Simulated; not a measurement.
# SiH3+ (triplet): one geometry, many settings at scale of all distances = 1.529, part 2 of 2

Gaussian basis; the settings change from run to run.

### Step 7. CCSDT(Q) on UHF/STO-3G

File in.yaml:

```yaml
crystal:
  periodic: [false, false, false]
  atoms:
    - {symbol: Si, position_ang: [0.000000, 0.103437, -0.120350]}
    - {symbol: H, position_ang: [0.000000, -1.873785, -1.259045]}
    - {symbol: H, position_ang: [0.671722, -0.504206, 2.306255]}
    - {symbol: H, position_ang: [-0.671722, -0.504206, 2.306255]}
basis:
  gaussian: {orbitals: STO-3G}
total_charge: 1
magnetization: {spin_polarized: true, initial_magnetization: 2}
correlation: {method: ccsdt_q, electrons: all, diis_vectors: 12}
output: {forces: true}
```

Started as:

```
$ dft run in.yaml --threads 1 --pin off --events-out ev --progress --plain --max-ram 2393MiB
```

What it wrote:

```text
Functional definition: HF
  name "HF"
  cite "Fock, Z. Phys. 61, 126 (1930) doi:10.1007/BF01340294"
  parent pbe
  exchange = exact_x
  correlation = 0
177 factors; integrals over basis functions are off by at most 3.6e-8 eV
mean field evaluation 1: about -7800.4867 eV, gradient 1.0e1 eV
mean field evaluation 2: about -7800.5026 eV, gradient 9.9e0 eV
mean field evaluation 4: about -7803.4271 eV, gradient 2.0e0 eV
mean field evaluation 8: about -7803.5348 eV, gradient 1.7e-3 eV
mean field evaluation 16: about -7803.5348 eV, gradient 2.5e-4 eV
mean field evaluation 32: about -7800.4877 eV, gradient 1.0e1 eV
mean field evaluation 64: about -7803.1327 eV, gradient 1.4e0 eV
mean field evaluation 96: about -7800.9729 eV, gradient 4.3e-4 eV
mean field evaluation 128: about -7803.8440 eV, gradient 5.9e-2 eV
mean field evaluation 160: about -7803.8438 eV, gradient 6.8e-2 eV
mean field evaluation 192: about -7802.6974 eV, gradient 1.2e-2 eV
mean field evaluation 224: about -7800.9830 eV, gradient 1.5e-1 eV
mean field evaluation 256: about -7800.5640 eV, gradient 3.1e-1 eV
mean field evaluation 288: about -7800.4574 eV, gradient 1.6e-4 eV
mean field evaluation 320: about -7800.4571 eV, gradient 8.4e-2 eV
mean field evaluation 352: about -7800.2903 eV, gradient 4.1e0 eV
mean field evaluation 384: about -7800.8201 eV, gradient 3.1e-1 eV
mean field evaluation 416: about -7802.3367 eV, gradient 1.7e-2 eV
mean field evaluation 448: about -7800.9729 eV, gradient 1.2e-4 eV
mean field evaluation 480: about -7800.4175 eV, gradient 2.5e0 eV
mean field -7803.84415243 eV, -286.7859829663 hartree, gradient 3.0e-6 eV, S^2 2.424341; 22 other end points of the search recorded, 0 dependent functions left out
determinant -7803.84415243 eV, -286.7859829663 hartree, with singles and doubles -7805.95508109 eV, -286.8635581636 hartree
determinant -7803.34323767 eV, -286.7675746882 hartree, with singles and doubles -7805.46321009 eV, -286.8454822380 hartree
determinant -7802.88532338 eV, -286.7507466486 hartree, with singles and doubles -7805.47320012 eV, -286.8458493646 hartree
determinant -7802.69732842 eV, -286.7438379611 hartree, with singles and doubles -7804.80976444 eV, -286.8214685529 hartree
determinant -7802.33658855 eV, -286.7305810155 hartree, with singles and doubles -7804.81868823 eV, -286.8217964962 hartree
determinant -7800.97289825 eV, -286.6804663212 hartree, with singles and doubles -7801.81487007 eV, -286.7114082149 hartree
determinant -7800.74126442 eV, -286.6719539349 hartree, with singles and doubles -7801.53345437 eV, -286.7010663786 hartree
determinant -7800.53056708 eV, -286.6642109505 hartree, with singles and doubles -7801.31152985 eV, -286.6929108029 hartree
determinant -7800.45739072 eV, -286.6615217691 hartree, with singles and doubles -7801.22942518 eV, -286.6898935122 hartree
determinant -7800.35117603 eV, -286.6576184511 hartree, with singles and doubles -7803.53976609 eV, -286.7747969744 hartree
determinant -7803.84415243 eV, -286.7859829663 hartree, with singles and doubles -7805.96838157 eV, -286.8640469472 hartree
determinant -7803.34323767 eV, -286.7675746882 hartree, with singles and doubles -7805.48146521 eV, -286.8461531012 hartree
determinant -7802.88532338 eV, -286.7507466486 hartree, with singles and doubles -7805.47887300 eV, -286.8460578391 hartree
determinant -7803.53481479 eV, -286.7746150177 hartree, with singles and doubles -7805.97755010 eV, -286.8643838846 hartree
determinant -7803.53481479 eV, -286.7746150177 hartree, with singles and doubles -7805.97734471 eV, -286.8643763367 hartree
reference -7803.53481479 eV, -286.7746150177 hartree; 9, 7 occupied and 3, 5 virtual orbitals, 177 factors
second order -1.35144436 eV of doubles, -0.00000000 eV of singles
cycle   1  -1.93373024 eV  change   -5.8e-1 eV  update   8.9e-2
cycle   2  -2.42024957 eV  change   -4.9e-1 eV  update   4.5e-2
cycle   3  -2.42456516 eV  change   -4.3e-3 eV  update   1.0e-2
cycle   4  -2.44052473 eV  change   -1.6e-2 eV  update   7.0e-3
cycle   5  -2.45349772 eV  change   -1.3e-2 eV  update   5.1e-3
cycle   6  -2.44741312 eV  change    6.1e-3 eV  update   2.3e-3
cycle   7  -2.45346719 eV  change   -6.1e-3 eV  update   9.1e-4
cycle   8  -2.45393228 eV  change   -4.7e-4 eV  update   4.4e-4
cycle   9  -2.45266448 eV  change    1.3e-3 eV  update   2.9e-4
cycle  10  -2.45348450 eV  change   -8.2e-4 eV  update   1.9e-4
cycle  11  -2.45322487 eV  change    2.6e-4 eV  update   1.2e-4
cycle  12  -2.45309858 eV  change    1.3e-4 eV  update   8.5e-5
cycle  13  -2.45329356 eV  change   -1.9e-4 eV  update   4.5e-5
cycle  14  -2.45326647 eV  change    2.7e-5 eV  update   1.5e-5
cycle  15  -2.45328372 eV  change   -1.7e-5 eV  update   7.4e-6
cycle  16  -2.45328244 eV  change    1.3e-6 eV  update   4.5e-6
cycle  17  -2.45328430 eV  change   -1.9e-6 eV  update   2.5e-6
cycle  18  -2.45328411 eV  change    1.9e-7 eV  update   1.1e-6
perturbative correction -0.00031836 eV, -0.0000116995 hartree
the calculation of the forces begins
mean field evaluation 512: about -7803.5348 eV, gradient 2.7e-6 eV
Total energy: -7805.98841726 eV, -286.8647832454 hartree
Atom 0 at     0.000000     0.103437    -0.120350 Å, force     0.000000    -0.590435    -0.025687 eV/Å
Atom 1 at     0.000000    -1.873785    -1.259045 Å, force    -0.000000     0.528335     0.317843 eV/Å
Atom 2 at     0.671722    -0.504206     2.306255 Å, force    -5.173223     0.031050    -0.146078 eV/Å
Atom 3 at    -0.671722    -0.504206     2.306255 Å, force     5.173223     0.031050    -0.146078 eV/Å
Dipole moment:    -0.000000     0.039829    -0.117642 e Å
```

Run time: 14 s. Hardware: 1 thread of Arm Neoverse N1, shared host; peak memory 0.26 GiB.

From the report: ⟨S²⟩ of the determinant 2.020 (pure triplet: 2.00); correlation -2.4536 eV; T1 0.011; largest double amplitude 0.24.

### Step 8. CASCI(4,3)/cc-pVDZ

File in.yaml:

```yaml
crystal:
  periodic: [false, false, false]
  atoms:
    - {symbol: Si, position_ang: [0.000000, 0.103437, -0.120350]}
    - {symbol: H, position_ang: [0.000000, -1.873785, -1.259045]}
    - {symbol: H, position_ang: [0.671722, -0.504206, 2.306255]}
    - {symbol: H, position_ang: [-0.671722, -0.504206, 2.306255]}
basis:
  gaussian: {orbitals: cc-pVDZ}
total_charge: 1
magnetization: {spin_polarized: false, initial_magnetization: 2}
correlation: {active_space: {window: {electrons: 4, orbitals: 3}, fixed_orbitals: true, states: [{multiplicity: 3, weights: [1, 1, 1]}], root: 0}}
```

Launched as before.

What it wrote:

```text
Functional definition: HF
  name "HF"
  cite "Fock, Z. Phys. 61, 126 (1930) doi:10.1007/BF01340294"
  parent pbe
  exchange = exact_x
  correlation = 0
600 factors; integrals over basis functions are off by at most 1.6e-7 eV
mean field evaluation 1: about -7893.2781 eV, gradient 6.2e0 eV
mean field evaluation 2: about -7893.2796 eV, gradient 6.2e0 eV
mean field evaluation 4: about -7894.4142 eV, gradient 1.5e0 eV
mean field evaluation 8: about -7894.4823 eV, gradient 6.0e-4 eV
mean field evaluation 16: about -7891.8137 eV, gradient 7.1e-2 eV
mean field evaluation 32: about -7893.6599 eV, gradient 1.4e-6 eV
mean field evaluation 64: about -7894.4132 eV, gradient 1.1e0 eV
mean field evaluation 96: about -7893.6607 eV, gradient 5.6e-2 eV
mean field -7894.48226697 eV, -290.1168722390 hartree, gradient 1.1e-6 eV, S^2 2.000000; 13 other end points of the search recorded, 0 dependent functions left out
reference -7894.48226697 eV, -290.1168722390 hartree; 9, 7 occupied and 24, 26 virtual orbitals, 600 factors
state -7894.48226697 eV, -290.1168722390 hartree
state -7886.96409522 eV, -289.8405845230 hartree
state -7885.04870508 eV, -289.7701952338 hartree
Total energy: -7894.48226697 eV, -290.1168722390 hartree
```

Wall time 0.93 s (1 thread of Arm Neoverse N1, shared host).

From the report: 4 determinants; active occupations (of the averaged states) 1.33, 1.33, 1.33. With so small a space the active step adds no correlation: the energy is the mean field's.

### Step 9. CASSCF(2,7)/6-31++G**

in.yaml: that of step 8 with these lines changed.

```diff
@@ -8,5 +8,5 @@
 basis:
-  gaussian: {orbitals: cc-pVDZ}
+  gaussian: {orbitals: "6-31++G**", fitting: {mean_field: def2-universal-jkfit}}
 total_charge: 1
 magnetization: {spin_polarized: false, initial_magnetization: 2}
-correlation: {active_space: {window: {electrons: 4, orbitals: 3}, fixed_orbitals: true, states: [{multiplicity: 3, weights: [1, 1, 1]}], root: 0}}
+correlation: {active_space: {window: {electrons: 2, orbitals: 7}}}
```

Same command.

What it wrote:

```text
Functional definition: HF
  name "HF"
  cite "Fock, Z. Phys. 61, 126 (1930) doi:10.1007/BF01340294"
  parent pbe
  exchange = exact_x
  correlation = 0
182 factors; integrals over basis functions are off by at most 4.3e-1 eV
mean field evaluation 1: about -7892.5916 eV, gradient 6.3e0 eV
mean field evaluation 2: about -7893.5641 eV, gradient 3.1e0 eV
mean field evaluation 4: about -7893.8757 eV, gradient 5.5e-1 eV
mean field evaluation 8: about -7883.4510 eV, gradient 2.5e1 eV
mean field evaluation 16: about -7889.7540 eV, gradient 4.0e0 eV
mean field evaluation 32: about -7893.0770 eV, gradient 9.9e-6 eV
mean field evaluation 64: about -7893.0770 eV, gradient 1.6e-4 eV
mean field -7893.88013278 eV, -290.0947442156 hartree, gradient 9.0e-7 eV, S^2 2.000000; 13 other end points of the search recorded, 0 dependent functions left out
reference -7893.88013278 eV, -290.0947442156 hartree; 9, 7 occupied and 32, 34 virtual orbitals, 182 factors
state -7893.90457905 eV, -290.0956425995 hartree
Total energy: -7893.90457905 eV, -290.0956425995 hartree
```

Run time: 6.5 s. Hardware: 1 thread of Arm Neoverse N1, shared host.

From the report: 49 determinants; active occupations 1.00, 1.00, 0.00, 0.00, 0.00, 0.00, 0.00.

### Step 10. CCSDT on ROHF/def2-SVP

in.yaml: that of step 9 with these lines changed.

```diff
@@ -8,5 +8,6 @@
 basis:
-  gaussian: {orbitals: "6-31++G**", fitting: {mean_field: def2-universal-jkfit}}
+  gaussian: {orbitals: def2-SVP}
 total_charge: 1
 magnetization: {spin_polarized: false, initial_magnetization: 2}
-correlation: {active_space: {window: {electrons: 2, orbitals: 7}}}
+correlation: {method: ccsdt, electrons: outside_noble_gas}
+output: {forces: true}
```

Launched as before.

What it wrote:

```text
Functional definition: HF
  name "HF"
  cite "Fock, Z. Phys. 61, 126 (1930) doi:10.1007/BF01340294"
  parent pbe
  exchange = exact_x
  correlation = 0
524 factors; integrals over basis functions are off by at most 1.4e-7 eV
mean field evaluation 1: about -7890.6039 eV, gradient 6.2e0 eV
mean field evaluation 2: about -7890.6044 eV, gradient 6.2e0 eV
mean field evaluation 4: about -7891.7239 eV, gradient 1.5e0 eV
mean field evaluation 8: about -7891.7977 eV, gradient 5.6e-4 eV
mean field evaluation 16: about -7891.7969 eV, gradient 2.2e-1 eV
mean field evaluation 32: about -7890.8589 eV, gradient 2.0e0 eV
mean field evaluation 64: about -7891.3822 eV, gradient 1.8e0 eV
mean field evaluation 96: about -7891.5452 eV, gradient 2.1e0 eV
mean field evaluation 128: about -7889.1357 eV, gradient 3.0e-1 eV
mean field evaluation 160: about -7890.9747 eV, gradient 1.7e-1 eV
mean field evaluation 192: about -7890.9835 eV, gradient 4.4e-2 eV
mean field evaluation 224: about -7886.3641 eV, gradient 1.1e1 eV
mean field evaluation 256: about -7890.4300 eV, gradient 7.2e-3 eV
mean field -7891.79771796 eV, -290.0182168824 hartree, gradient 9.0e-7 eV, S^2 2.000000; 15 other end points of the search recorded, 0 dependent functions left out
mean field evaluation 288: about -7891.9542 eV, gradient 3.4e-1 eV
mean field evaluation 320: about -7891.9903 eV, gradient 3.9e-1 eV
mean field evaluation 352: about -7891.7286 eV, gradient 4.4e0 eV
determinant -7891.79771796 eV, -290.0182168824 hartree, with singles and doubles -7894.84488694 eV, -290.1301982769 hartree
determinant -7890.98375384 eV, -289.9883042527 hartree, with singles and doubles -7894.13313547 eV, -290.1040418929 hartree
determinant -7890.43004489 eV, -289.9679558241 hartree, with singles and doubles -7893.46693578 eV, -290.0795595060 hartree
determinant -7889.13663667 eV, -289.9204239487 hartree, with singles and doubles -7891.89734901 eV, -290.0218782560 hartree
determinant -7888.71171368 eV, -289.9048083169 hartree, with singles and doubles -7893.18172299 eV, -290.0690781293 hartree
5 core orbitals not correlated: weight in the atoms' cores, before any rotation towards them, 1.000 or more for the frozen orbitals, at most 0.000 for the correlated occupied ones
reference -7891.79771796 eV, -290.0182168824 hartree; 4, 2 occupied and 24, 26 virtual orbitals, 524 factors
second order -2.03416037 eV of doubles, -0.07549376 eV of singles
cycle   1  -2.66261940 eV  change   -5.5e-1 eV  update   8.1e-2
cycle   2  -3.05548658 eV  change   -3.9e-1 eV  update   4.1e-2
cycle   3  -3.08727889 eV  change   -3.2e-2 eV  update   1.4e-2
cycle   4  -3.10470677 eV  change   -1.7e-2 eV  update   1.0e-2
cycle   5  -3.11439243 eV  change   -9.7e-3 eV  update   6.4e-3
cycle   6  -3.11441241 eV  change   -2.0e-5 eV  update   3.0e-3
cycle   7  -3.11681132 eV  change   -2.4e-3 eV  update   1.5e-3
cycle   8  -3.11785565 eV  change   -1.0e-3 eV  update   7.3e-4
cycle   9  -3.11736242 eV  change    4.9e-4 eV  update   4.7e-4
cycle  10  -3.11746165 eV  change   -9.9e-5 eV  update   3.3e-4
cycle  11  -3.11762755 eV  change   -1.7e-4 eV  update   2.0e-4
cycle  12  -3.11771518 eV  change   -8.8e-5 eV  update   1.0e-4
cycle  13  -3.11765083 eV  change    6.4e-5 eV  update   5.7e-5
cycle  14  -3.11760974 eV  change    4.1e-5 eV  update   2.6e-5
cycle  15  -3.11761523 eV  change   -5.5e-6 eV  update   1.2e-5
cycle  16  -3.11762388 eV  change   -8.6e-6 eV  update   6.6e-6
cycle  17  -3.11762739 eV  change   -3.5e-6 eV  update   4.4e-6
cycle  18  -3.11762657 eV  change    8.2e-7 eV  update   2.6e-6
cycle  19  -3.11762321 eV  change    3.4e-6 eV  update   1.4e-6
cycle  20  -3.11762244 eV  change    7.8e-7 eV  update   5.1e-7
cycle  21  -3.11762204 eV  change    4.0e-7 eV  update   2.6e-7
the calculation of the forces begins
Total energy: -7894.91534000 eV, -290.1327873793 hartree
Atom 0 at     0.000000     0.103437    -0.120350 Å, force     0.000000    -0.693845     0.223090 eV/Å
Atom 1 at     0.000000    -1.873785    -1.259045 Å, force     0.000000     0.574266     0.364565 eV/Å
Atom 2 at     0.671722    -0.504206     2.306255 Å, force    -3.843194     0.059790    -0.293828 eV/Å
Atom 3 at    -0.671722    -0.504206     2.306255 Å, force     3.843194     0.059790    -0.293828 eV/Å
Dipole moment:    -0.000000    -0.096073    -0.006793 e Å
```

Wall time 20 s (1 thread of Arm Neoverse N1, shared host).

From the report: correlation -3.1176 eV; T1 0.036; largest double amplitude 0.13.

### Step 11. All runs side by side

Where basis and cores are those of an earlier FCI/cc-pVDZ run (-7897.6384 eV), and the state is the same kind, the miss against it is given. † marks a result that the program doubts.

| level | correlated | functions | energy (eV) | from FCI (meV) | time |
| --- | --- | --- | --- | --- | --- |
| FCI/STO-3G | all | 12 | -7805.9884 |  | 1.1 s |
| NEVPT2(2,4)/cc-pVDZ (excited root 1 of an average) | outside noble gas | 33 | -7895.8570 |  | 1.4 s |
| MRCISD+Q(relaxed)(4,7)/cc-pVDZ † | outside noble gas | 33 | -7897.7111 | -72.7 | 7 s |
| CCSD on UHF/def2-mTZVP | all | 31 | -7898.0104 |  | 12 s |
| CCSDT/cc-pVDZ (on PBE0 orbitals) | valence | 33 | -7897.6073 |  | 20 s |
| CCSDT(Q) on UHF/STO-3G | all | 12 | -7805.9884 |  | 14 s |
| CASCI(4,3)/cc-pVDZ (lowest root of an average) |  | 33 | -7894.4823 |  | 0.93 s |
| CASSCF(2,7)/6-31++G** |  | 41 | -7893.9046 |  | 6.5 s |
| CCSDT on ROHF/def2-SVP | outside noble gas | 33 | -7894.9153 |  | 20 s |

### Step 12. Results

What follows sums up all 2 parts.

| quantity | value |
| --- | --- |
| runs | 9 |
| quickest | CASCI(4,3)/cc-pVDZ (lowest root of an average), 0.93 s |
| slowest | CCSDT/cc-pVDZ (on PBE0 orbitals), 20 s |

In words: Total energies in different bases, with other cores or another treatment of relativity can't be set against each other. CCSDT/cc-pVDZ (on PBE0 orbitals) took 22 times as long as CASCI(4,3)/cc-pVDZ (lowest root of an average); the jobs differ in more than the method.
